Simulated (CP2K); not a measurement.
**GFN1-xTB run of C2H4O2 (SMILES O=CCO)**

What is the vertical electron affinity of C2H4O2 at GFN1-xTB? 

The calculation is run with CP2K 2026.2.

4 further runs of the same task are left out: 4 that didn't finish.

**Experimental background.**

Glycolaldehyde, HOCH₂–CHO, is held in its most stable form by an internal hydrogen bond from the hydroxyl group to the carbonyl oxygen, which closes a five-membered ring with a planar heavy-atom frame.

The geometry is probed most sharply by the rotational constants of four deuterated species, obtained by submillimetre-wave spectroscopy of the gas at room temperature and about 1.5 Pa. In the ground vibrational state, A, B and C are 17490.682, 6499.726 and 4882.948 MHz for CH₂OD–CHO; 16987.804, 6385.431 and 4843.812 MHz for CHDOH–CHO; 17150.997, 6362.875 and 4778.922 MHz for CH₂OH–CDO; and 15862.454, 6233.231 and 4663.584 MHz for CHDOH–CDO [1]. The fit uncertainties are about 0.0002 MHz or less [1]. The differences between the sets are isotopic, so each must be compared with a calculation using the matching masses. In the CHD species, either position of the deuterium gives the same constants, since the two forms are mirror images. Vibrational averaging separates all these constants from equilibrium ones by far more than the fit uncertainties, typically by up to about 1%.

The charge distribution is represented by a total dipole moment of 2.34 ± 0.01 D for the monomer, a microwave value quoted from earlier work [2].

The hydrogen bond shows directly in the O–H stretching fundamental, at 3549 cm⁻¹ in the infrared spectrum of the monomer cooled in a supersonic helium expansion [2]. At low concentration this is the only peak seen in that region, dimer peaks appearing at lower wavenumber as the concentration rises [2]. Anharmonicity places the fundamental roughly 5% below a harmonic wavenumber.

The soft motions of the ring are known from microwave estimates, also quoted from earlier work: 195 ± 30 cm⁻¹ for the puckering mode ν₁₈ (A″), 260 ± 40 cm⁻¹ for the hydrogen-bond breathing mode ν₁₂ (A′), and about 313 cm⁻¹ for ν₁₇ (A″), the mode closest to a hydrogen-bond libration [2]. The error ranges of the first two just overlap.

Sources

[1] "The submillimeter spectrum of deuterated glycolaldehydes" (2012, arXiv:1203.0899)
[2] "Molecular Recognition in Glycolaldehyde, the Simplest Sugar: Two Isolated Hydrogen Bonds Win Over One Cooperative Pair" (2012, doi:10.1002/open.201200031)

This is context; the session makes no direct comparison.

**1. Starting point**

C2H4O2: 8 atoms, total charge 0, spin state singlet. As SMILES, `O=CCO`. The coordinates come from a PBE0-D4/def2-TZVP relaxation. This is one conformer, not always the lowest.

Bond lengths: O1–C2 1.203 Å, C2–C3 1.497 Å, C3–O4 1.387 Å, C2–H5 1.108 Å, C3–H6 1.102 Å, C3–H7 1.102 Å, O4–H8 0.969 Å. Angles: O1–C2–C3 121.7°, C2–C3–O4 112.2°, O1–C2–H5 121.6°, C3–C2–H5 116.7°, C2–C3–H6 107.5°, C2–C3–H7 107.6°, O4–C3–H6 111.6°, O4–C3–H7 111.6°, C3–O4–H8 105.9°, H6–C3–H7 106.0°.

**2. The energy at GFN1-xTB**

Input file mol.inp:

```
&GLOBAL
  PROJECT_NAME mol
  RUN_TYPE ENERGY
  PRINT_LEVEL MEDIUM
&END

&FORCE_EVAL
  METHOD QUICKSTEP
  &DFT
    &QS
      METHOD XTB
      EPS_DEFAULT 1.0E-10
      &XTB
        GFN_TYPE 1
        CHECK_ATOMIC_CHARGES F
      &END
    &END
    &POISSON
      PERIODIC NONE
      POISSON_SOLVER ANALYTIC
    &END
    &SCF
      SCF_GUESS ATOMIC
      EPS_SCF 1.0E-06
      MAX_SCF 100
      ADDED_MOS 8
      &DIAGONALIZATION
        ALGORITHM STANDARD
      &END
      &MIXING
        METHOD BROYDEN_MIXING
        ALPHA 0.4
        NBUFFER 8
      &END
      &SMEAR ON
        METHOD FERMI_DIRAC
        ELECTRONIC_TEMPERATURE [K] 300
      &END
    &END
    &PRINT
      &MOMENTS
        PERIODIC F
        REFERENCE COM
        MAX_MOMENT 1
      &END
      &MO ON
        ENERGIES T
        OCCUPATION_NUMBERS T
        NDIGITS 6
        &EACH
          QS_SCF 0
        &END
        ADD_LAST NUMERIC
      &END
      &HIRSHFELD OFF
      &END
    &END
  &END
  &SUBSYS
    &CELL
      ABC 12.5 12 12.7
      PERIODIC NONE
    &END
    &COORD
      O      5.610650     5.800150     5.016250
      C      6.474050     6.277050     5.704550
      C      6.532750     6.026250     7.178850
      O      5.500150     5.207850     7.611650
      H      7.265650     6.923950     5.278350
      H      7.518850     5.587950     7.402250
      H      6.513250     7.005450     7.683750
      H      4.981150     4.994550     6.821750
    &END
  &END
&END
```

Launch:

```bash
$ OMP_NUM_THREADS=1 cp2k.psmp -i mol.inp > mol.out 2>&1
```

Output:

```text
CP2K| version string:                                       CP2K version 2026.2
[...]
 GLOBAL| Method name                                                        CP2K
[...]
 GLOBAL| Run type                                                         ENERGY
[...]
                             - Atoms:                                          8
[...]
                             - Spherical basis functions:                     24
[...]
 Number of electrons:                                                         24
[...]
     1 NoMix/Diag. 0.40E+00    0.0     1.14479994       -15.4691606998 -1.55E+01
[...]
    35 Broy./Diag. 0.40E+00    0.0     0.00000094       -15.7514194732  1.40E-07
  *** SCF run converged in    35 steps ***
[...]
  Fermi energy:                                                -0.34067541963918
[...]
 TB_DIPOLE| Moment [Debye]          2.28967699       1.53939129       0.42356894
 TB_DIPOLE| Derivative [a.u.]       0.00000000       0.00000000       0.00000000
[...]
 ENERGY| Total FORCE_EVAL ( QS ) energy [hartree]            -15.751419473190541
[...]
```

It took 0.38 s on 1 thread of Arm Neoverse V1, shared host.

**3. The doublet anion at the same level**

Input file job.inp:

```
&GLOBAL
  PROJECT job
  RUN_TYPE ENERGY
  PRINT_LEVEL MEDIUM
&END

&FORCE_EVAL
  METHOD QS
  &DFT
    CHARGE -1
    MULTIPLICITY 2
    UKS T
    &QS
      METHOD XTB
      EPS_DEFAULT 1.0E-10
      &XTB
        GFN_TYPE 1
        CHECK_ATOMIC_CHARGES F
      &END
    &END
    &POISSON
      PERIODIC NONE
      POISSON_SOLVER ANALYTIC
    &END
    &SCF
      SCF_GUESS ATOMIC
      EPS_SCF 1.0E-06
      MAX_SCF 100
      ADDED_MOS 8
      &DIAGONALIZATION
        ALGORITHM STANDARD
      &END
      &MIXING
        METHOD BROYDEN_MIXING
        ALPHA 0.4
        NBUFFER 8
      &END
      &SMEAR ON
        METHOD FERMI_DIRAC
        ELECTRONIC_TEMPERATURE [K] 300
        FIXED_MAGNETIC_MOMENT 1.0
      &END
    &END
    &PRINT
      &MOMENTS
        PERIODIC F
        REFERENCE COM
        MAX_MOMENT 1
      &END
      &MO ON
        ENERGIES T
        OCCUPATION_NUMBERS T
        NDIGITS 6
        &EACH
          QS_SCF 0
        &END
        ADD_LAST NUMERIC
      &END
      &HIRSHFELD OFF
      &END
    &END
  &END
  &SUBSYS
    &CELL
      ABC 12.5 12 12.7
      PERIODIC NONE
    &END
    &COORD
      O      5.610650     5.800150     5.016250
      C      6.474050     6.277050     5.704550
      C      6.532750     6.026250     7.178850
      O      5.500150     5.207850     7.611650
      H      7.265650     6.923950     5.278350
      H      7.518850     5.587950     7.402250
      H      6.513250     7.005450     7.683750
      H      4.981150     4.994550     6.821750
    &END
  &END
&END
```

Launch:

```bash
$ OMP_NUM_THREADS=1 cp2k.psmp job.inp > job.out
```

Output:

```text
CP2K| version string:                                       CP2K version 2026.2
[...]
 GLOBAL| Method name                                                        CP2K
[...]
 GLOBAL| Run type                                                         ENERGY
[...]
                             - Atoms:                                          8
[...]
                             - Spherical basis functions:                     24
[...]
 Number of electrons:                                                         13
[...]
     1 NoMix/Diag. 0.40E+00    0.0     0.59694061       -15.7122806618 -1.57E+01
[...]
    50 Broy./Diag. 0.40E+00    0.0     0.00000051       -15.8894572248 -6.46E-07
  *** SCF run converged in    50 steps ***
[...]
  Fermi energy:                                                 0.02911960842998
[...]
 TB_DIPOLE| Moment [Debye]          0.51912114      -0.08199536       2.26504951
 TB_DIPOLE| Derivative [a.u.]       0.00000000       0.00000000       0.00000000
[...]
 ENERGY| Total FORCE_EVAL ( QS ) energy [hartree]            -15.889457224770590
[...]
```

It took 0.44 s on 1 thread of Arm Neoverse V1, shared host.

**4. Summary of results**

At GFN1-xTB:

| quantity | value |
| --- | --- |
| singlet C2H4O2: total energy | -15.75142 Eh |
| singlet C2H4O2: dipole moment (from atomic charges alone) | 2.79 D |
| singlet C2H4O2: HOMO energy | -12.69 eV |
| singlet C2H4O2: LUMO energy | -8.37 eV |
| singlet C2H4O2: HOMO–LUMO gap | 4.32 eV |
| singlet C2H4O2: dispersion energy | -4.58 kJ/mol |
| doublet anion: total energy | -15.88946 Eh |
| doublet anion: HOMO energy (highest over α and β) | 0.84 eV |
| doublet anion: LUMO energy (lowest over α and β) | 0.84 eV |
| doublet anion: dispersion energy | -4.58 kJ/mol |
| vertical electron affinity (to the doublet anion) | 3.756 eV |

In words: At fixed nuclei the extra electron is bound by 3.76 eV (87 kcal/mol). A minimal valence basis can't be trusted even for the sign of an electron affinity. xTB total energies overstate such differences by several eV unless an empirical shift is taken off; none is applied here. The dipole (singlet C2H4O2) comes from point charges on the atoms alone, without atomic dipoles, so it is partial. The HOMO (doublet anion) lies at positive energy, 0.84 eV: the electron is unbound at this level or held by a compact basis; values depend on the basis.
